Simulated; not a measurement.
With HSE06 in a plane-wave PAW code, SrO in the rock salt structure (Fm-3m) relaxes to a = 5.154 Å. Sr has 6 nearest neighbours from 2.58 Å (octahedral); O has 6 nearest neighbours from 2.58 Å (octahedral).

It is gapped at this level: 4.79 eV (indirect). The valence maximum lies at Γ and the conduction minimum at X (3 equivalent valleys). Gap from HSE06 with spin–orbit coupling: 4.77 eV (at the special points and the edges found without it).

An equation-of-state fit gives a bulk modulus of 926 kbar. Bader charges are Sr +1.54, O -1.54 e.

Measured, for comparison: a (Å) 5.160 [room temperature; 300 K; as given in Juan A. Santana, Jaron T. Krogel, Paul R. C. Kent et al., The Journal of Chemical Physics (2016), arXiv:1608.06321] against 5.154; B₀ (GPa) 91.0 [room temperature; 300 K; as given in Juan A. Santana, Jaron T. Krogel, Paul R. C. Kent et al., The Journal of Chemical Physics (2016), arXiv:1608.06321] against 92.6. The calculation is for a static lattice.

The HSE06 relaxation kept the symmetry of its start. The hybrid was solved on a coarse mesh, the path and, where they were found, the r²SCAN edge points; its band edges are the extreme levels among these. Scalar-relativistic: spin–orbit coupling is off unless named, which matters more the heavier the elements.

Potentials: the earlier of the program's two PAW sets. The files were generated under PBE; for other functionals the program regenerates the frozen cores, and for LDA and PBEsol the local potential too.
